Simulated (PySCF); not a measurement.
# H2O2 (hydrogen peroxide), step by step

Wanted: a series of 20 runs (PBE0-D4/def2-TZVP, CCSD(T)/def2-TZVPP, RI-MP2/def2-QZVPP, PBE-D4/def2-TZVPP, r2SCAN-D4/def2-TZVPP, B3LYP-D4/def2-TZVPP, PBE0-D4/def2-TZVPP, wB97M-V/def2-TZVPP, and more) of H2O2. The job is set up through a Python script.

Program for the calculation: PySCF 2.14.0.

**What is known from experiment.**

Hydrogen peroxide is a twisted chain in which a single O–O bond joins two hydroxyl groups turned out of a common plane. In the gas the O–O bond is 1.4518 ± 0.0006 Å long and the O–H bond 0.962 ± 0.001 Å, with an H–O–O angle of 100.0 ± 0.1° and a dihedral angle of 113.7 ± 0.2° [2]. These are equilibrium parameters, fitted to the rotational constants of HOOH, HOOD and DOOD after coupled-cluster corrections for vibration [2]. They can be compared directly with a computed minimum, though they are not wholly independent of theory.

The measured rotational constants describe the vibrating molecule. For the ground state of HOOH, A, B and C are 301730.35, 26168.41 and 25158.11 MHz, and for DOOD 165084.51, 23328.73 and 22018.50 MHz, all quoted from earlier work [2]. Vibrational averaging places them below the constants of the static equilibrium structure, so a calculation at the minimum should give larger ones.

The two hydroxyl groups can also tunnel through the trans barrier between mirror-image forms, which splits the ground state. In HOOD, studied by submillimetre and far-infrared spectroscopy in a flowing gas of mixed isotopologues at room temperature, the splitting is 173461.54 ± 0.02 MHz [2], or roughly 6 cm⁻¹. The fit includes interaction between the two sublevels and gives each its own constants: A, B and C are 212836.71, 24848.38 and 23397.99 MHz in the lower, and 212665.34, 24812.97 and 23447.92 MHz in the upper, with fit uncertainties below 0.1 MHz [2]. A static calculation has no such splitting; it appears only when the torsional motion is solved on the potential. It also depends strongly on isotope, and in HOOH is roughly twice as large.

The infrared bands belong to H₂O₂ in ices and are doubtful as frequencies of the free molecule. After electron-irradiated water ice had been warmed to 170 K and most of the water had sublimed, the residue showed the asymmetric bend at 1389 cm⁻¹, the symmetric bend at 1454 cm⁻¹ and their combination at 2848 cm⁻¹ [3]. In the crystalline water ice at 12 K the combination band lay at 2851 ± 2 cm⁻¹ and was about 45 cm⁻¹ wide [3]. Hydrogen bonding stiffens the bends, the asymmetric one most, and so puts them well above their gas-phase positions. H₂¹⁸O₂, formed at 10 K in an ice grown from acetylene, ¹⁸O₂ and hydrogen atoms, absorbed at 832 and 1384 cm⁻¹ in reflection–absorption spectra [1]; the lower band is probably the O–O stretch.

Sources

[1] "Formation of complex molecules in translucent clouds: Acetaldehyde, vinyl alcohol, ketene, and ethanol via nonenergetic processing of C2H2 ice" (2020, arXiv:2002.06971)
[2] "Accidental Interaction in the Torsional Spectrum of Singly Deuterated Hydrogen Peroxide HOOD" (2021, arXiv:2105.09186)
[3] "Formation of Hydrogen, Oxygen, and Hydrogen Peroxide in Electron Irradiated Crystalline Water Ice" (2005, arXiv:astro-ph/0511548)

This is context; the session makes no direct comparison.

**1. The molecule**

H2O2 has 4 atoms, charge 0, and is taken as a singlet. SMILES: `OO`. All atoms were displaced at random from a relaxed shape. The run starts from this shape.

Bond lengths: O1–O2 1.475 Å, O1–H3 0.972 Å, O2–H4 0.974 Å. Angles: O1–O2–H4 100.3°, O2–O1–H3 101.7°.

**2. A structure relaxation at PBE0-D4/def2-TZVP (density fitting with def2-universal-jkfit) (run 1)**

Contents of geometry.xyz:

```xyz
4

O     -0.483040    -0.602158     0.009688
O      0.041677     0.766921     0.171690
H      0.170207    -1.123046     0.506173
H      0.255944     0.981601    -0.754161
```

Contents of calc.py:

```python
from pyscf import gto, dft
from pyscf.geomopt.geometric_solver import kernel as optimise

mol = gto.Mole()
mol.atom = 'geometry.xyz'
mol.basis = 'def2-tzvp'
mol.verbose = 3
mol.max_memory = 1860
mol.spin = 0
mol.charge = 0
mol.build()

myscf = dft.RKS(mol, xc='pbe0')
myscf = myscf.density_fit(auxbasis='def2-universal-jkfit')
myscf.conv_tol = 1e-09
myscf.max_cycle = 100
myscf.grids.level = 4
myscf.disp = 'd4'
converged, mol_eq = optimise(myscf, maxsteps=100)
print('converged:', converged)
print(mol_eq.tostring())

myscf.reset(mol_eq)
mol = mol_eq
myscf.kernel()
e_tot = myscf.e_tot
print(f'total energy: {e_tot:.8f} hartree')
```

Started as:

```console
$ OMP_NUM_THREADS=1 python calc.py
```

Standard output:

```text
maxiter                   100
----------------------------------------------------------
Custom engine selected.
Bonds will be generated from interatomic distances less than 1.20 times sum of covalent radii
12 internal coordinates being used (instead of 12 Cartesians)
Internal coordinate system (atoms numbered from 1):
Distance 1-2
Distance 1-3
Distance 2-4
Angle 2-1-3
Angle 1-2-4
Dihedral 3-1-2-4
Translation-X 1-4
Translation-Y 1-4
Translation-Z 1-4
Rotation-A 1-4
Rotation-B 1-4
Rotation-C 1-4
> ===== Optimization Info: ====
> Job type: Energy minimization
> Maximum number of optimization cycles: 100
> Initial / maximum trust radius (Angstrom): 0.100 / 0.300
> Convergence Criteria:
> Will converge when all 5 criteria are reached:
>  |Delta-E| < 1.00e-06
>  RMS-Grad  < 3.00e-04
>  Max-Grad  < 4.50e-04
>  RMS-Disp  < 1.20e-03
>  Max-Disp  < 1.80e-03
> === End Optimization Info ===

Geometry optimization cycle 1
Cartesian coordinates (Angstrom)
 Atom        New coordinates             dX        dY        dZ
   O  -0.483040  -0.602158   0.009688    0.000000  0.000000  0.000000
   O   0.041677   0.766921   0.171690    0.000000  0.000000  0.000000
   H   0.170207  -1.123046   0.506173    0.000000  0.000000  0.000000
   H   0.255944   0.981601  -0.754161    0.000000  0.000000  0.000000

WARN: Mole.unit (angstrom) is changed to Bohr

converged SCF energy = -151.453872914221
--------------- DFRKS_Scanner gradients ---------------
         x                y                z
0 O    -0.0098586494    -0.0199696043    -0.0024756827
1 O     0.0054365737     0.0234013304     0.0078444853
2 H     0.0019371541    -0.0073090816     0.0023938292
3 H     0.0024853548     0.0038776848    -0.0077626934
----------------------------------------------
cycle 1: E = -151.453872914  dE = -151.454  norm(grad) = 0.0358497
Step    0 : Gradient = 1.792e-02/2.527e-02 (rms/max) Energy = -151.4538729142
Hessian Eigenvalues: 2.30000e-02 5.00000e-02 5.00000e-02 ... 3.51355e-01 5.25143e-01 5.29944e-01

Geometry optimization cycle 2
Cartesian coordinates (Angstrom)
 Atom        New coordinates             dX        dY        dZ
   O  -0.488376  -0.581546  -0.001245   -0.005336  0.020612 -0.010933
   O   0.039715   0.737635   0.181971   -0.001962 -0.029286  0.010281
   H   0.180635  -1.074840   0.489852    0.010428  0.048206 -0.016321
   H   0.252795   0.942056  -0.737186   -0.003149 -0.039545  0.016975
converged SCF energy = -151.455063636645
--------------- DFRKS_Scanner gradients ---------------
         x                y                z
0 O    -0.0045627566    -0.0010258723    -0.0058169092
1 O     0.0026608491     0.0011232558     0.0064906558
2 H     0.0030584557     0.0039090890     0.0012216288
3 H    -0.0011566202    -0.0040058520    -0.0018960050
----------------------------------------------
cycle 2: E = -151.455063637  dE = -0.00119072  norm(grad) = 0.0123808
Step    1 : Displace = 3.905e-02/5.196e-02 (rms/max) Trust = 1.000e-01 (=) Grad = 6.190e-03/7.464e-03 (rms/max) E (change) = -151.4550636366 (-1.191e-03) Quality = 0.787
Hessian Eigenvalues: 2.30431e-02 5.00000e-02 5.00000e-02 ... 3.74723e-01 5.16686e-01 5.28598e-01

Geometry optimization cycle 3
Cartesian coordinates (Angstrom)
 Atom        New coordinates             dX        dY        dZ
   O  -0.479632  -0.583298   0.006606    0.008744 -0.001752  0.007850
   O   0.039165   0.736842   0.170012   -0.000550 -0.000793 -0.011959
   H   0.172594  -1.095063   0.498222   -0.008041 -0.020223  0.008370
   H   0.252642   0.964800  -0.741426   -0.000153  0.022745 -0.004240
converged SCF energy = -151.455387272618
--------------- DFRKS_Scanner gradients ---------------
         x                y                z
0 O     0.0000367429    -0.0015083184     0.0001477851
1 O     0.0008907872     0.0008233565    -0.0011575936
2 H    -0.0005487693     0.0007273332    -0.0002359941
3 H    -0.0003781690    -0.0000418298     0.0012454859
----------------------------------------------
cycle 3: E = -151.455387273  dE = -0.000323636  norm(grad) = 0.00277336
Step    2 : Displace = 1.847e-02/2.329e-02 (rms/max) Trust = 1.414e-01 (+) Grad = 1.387e-03/1.677e-03 (rms/max) E (change) = -151.4553872726 (-3.236e-04) Quality = 1.004
Hessian Eigenvalues: 2.33202e-02 5.00000e-02 5.00000e-02 ... 3.87601e-01 5.26188e-01 5.30913e-01

Geometry optimization cycle 4
Cartesian coordinates (Angstrom)
 Atom        New coordinates             dX        dY        dZ
   O  -0.480382  -0.581292   0.008857   -0.000750  0.002006  0.002251
   O   0.035688   0.738402   0.170651   -0.003478  0.001560  0.000639
   H   0.174328  -1.096079   0.495606    0.001734 -0.001016 -0.002616
   H   0.255110   0.962226  -0.741686    0.002469 -0.002575 -0.000260
converged SCF energy = -151.455396094303
--------------- DFRKS_Scanner gradients ---------------
         x                y                z
0 O     0.0001607284    -0.0001381970    -0.0001190153
1 O     0.0001852791     0.0001648753     0.0000328116
2 H    -0.0001712555     0.0000284698     0.0000470953
3 H    -0.0001741792    -0.0000545559     0.0000388650
----------------------------------------------
cycle 4: E = -151.455396094  dE = -8.82169e-06  norm(grad) = 0.000434589
Step    3 : Displace = 3.473e-03/3.904e-03 (rms/max) Trust = 2.000e-01 (+) Grad = 2.173e-04/2.502e-04 (rms/max) E (change) = -151.4553960943 (-8.822e-06) Quality = 1.237
Hessian Eigenvalues: 1.45862e-02 4.99993e-02 5.00000e-02 ... 3.88379e-01 5.28073e-01 5.52097e-01

Geometry optimization cycle 5
Cartesian coordinates (Angstrom)
 Atom        New coordinates             dX        dY        dZ
   O  -0.482792  -0.580513   0.011795   -0.002410  0.000778  0.002938
   O   0.032127   0.739264   0.170594   -0.003560  0.000862 -0.000057
   H   0.176877  -1.095451   0.492288    0.002550  0.000628 -0.003318
   H   0.258493   0.959918  -0.741232    0.003383 -0.002307  0.000454
converged SCF energy = -151.455399065182
--------------- DFRKS_Scanner gradients ---------------
         x                y                z
0 O    -0.0000123622     0.0002330063    -0.0001409894
1 O    -0.0000544567    -0.0001781068     0.0002684955
2 H     0.0000755559    -0.0000989755     0.0001311347
3 H    -0.0000081959     0.0000447960    -0.0002588831
----------------------------------------------
cycle 5: E = -151.455399065  dE = -2.97088e-06  norm(grad) = 0.000531879
Step    4 : Displace = 3.979e-03/4.210e-03 (rms/max) Trust = 2.828e-01 (+) Grad = 2.659e-04/3.268e-04 (rms/max) E (change) = -151.4553990652 (-2.971e-06) Quality = 1.316
Hessian Eigenvalues: 8.75184e-03 4.99987e-02 5.00000e-02 ... 3.89814e-01 5.28580e-01 6.18539e-01

Geometry optimization cycle 6
Cartesian coordinates (Angstrom)
 Atom        New coordinates             dX        dY        dZ
   O  -0.484327  -0.580199   0.013712   -0.001535  0.000315  0.001917
   O   0.029876   0.740100   0.170496   -0.002251  0.000835 -0.000098
   H   0.178471  -1.094915   0.489965    0.001594  0.000536 -0.002323
   H   0.260643   0.958179  -0.740708    0.002150 -0.001739  0.000524
converged SCF energy = -151.455399780613
--------------- DFRKS_Scanner gradients ---------------
         x                y                z
0 O    -0.0000094845     0.0000945199    -0.0000343785
1 O    -0.0000416326    -0.0000531879     0.0000974288
2 H     0.0000378580    -0.0000472308     0.0000338289
3 H     0.0000137752     0.0000066903    -0.0000971297
----------------------------------------------
cycle 6: E = -151.455399781  dE = -7.15431e-07  norm(grad) = 0.000196818
Step    5 : Displace = 2.648e-03/2.845e-03 (rms/max) Trust = 3.000e-01 (+) Grad = 9.841e-05/1.186e-04 (rms/max) E (change) = -151.4553997806 (-7.154e-07) Quality = 1.092
Hessian Eigenvalues: 8.84274e-03 4.99968e-02 5.00000e-02 ... 3.89165e-01 5.28572e-01 5.67744e-01

Geometry optimization cycle 7
Cartesian coordinates (Angstrom)
 Atom        New coordinates             dX        dY        dZ
   O  -0.484456  -0.580265   0.013810   -0.000129 -0.000066  0.000098
   O   0.029777   0.740107   0.170468   -0.000099  0.000007 -0.000028
   H   0.178557  -1.094829   0.489809    0.000086  0.000086 -0.000156
   H   0.260760   0.958115  -0.740610    0.000117 -0.000064  0.000098
converged SCF energy = -151.455399802901
--------------- DFRKS_Scanner gradients ---------------
         x                y                z
0 O    -0.0000032700     0.0000129018    -0.0000023814
1 O    -0.0000052519    -0.0000098207     0.0000092565
2 H     0.0000062635    -0.0000044524     0.0000043388
3 H     0.0000027727     0.0000021694    -0.0000114676
----------------------------------------------
cycle 7: E = -151.455399803  dE = -2.22881e-08  norm(grad) = 2.47853e-05
Step    6 : Displace = 1.620e-04/1.939e-04 (rms/max) Trust = 3.000e-01 (=) Grad = 1.239e-05/1.448e-05 (rms/max) E (change) = -151.4553998029 (-2.229e-08) Quality = 1.079
Hessian Eigenvalues: 8.84274e-03 4.99968e-02 5.00000e-02 ... 3.89165e-01 5.28572e-01 5.67744e-01
Converged! =D

converged: True
O          -0.48445587       -0.58026503        0.01381014
O           0.02977704        0.74010681        0.17046788
H           0.17855738       -1.09482901        0.48980899
H           0.26076049        0.95811490       -0.74061022
converged SCF energy = -151.455399802903
total energy: -151.45539980 hartree
```

It took 28 s on 1 thread of Arm Neoverse V2, shared host; peak memory 0.74 GiB.

Step by step:

```csv
step,energy from the first frame kept (eV),largest force (eV/Å)
0,0.0000,1.2996
1,-0.0324,0.3838
2,-0.0412,0.0862
3,-0.0414,0.0129
4,-0.0415,0.0168
5,-0.0415,0.0061
6,-0.0415,0.0007
```

After the run. Bond lengths: O1–O2 1.426 Å, O1–H3 0.965 Å, O2–H4 0.965 Å. Angles: O1–O2–H4 101.1°, O2–O1–H3 101.1°.

[end of part 1 of 2]
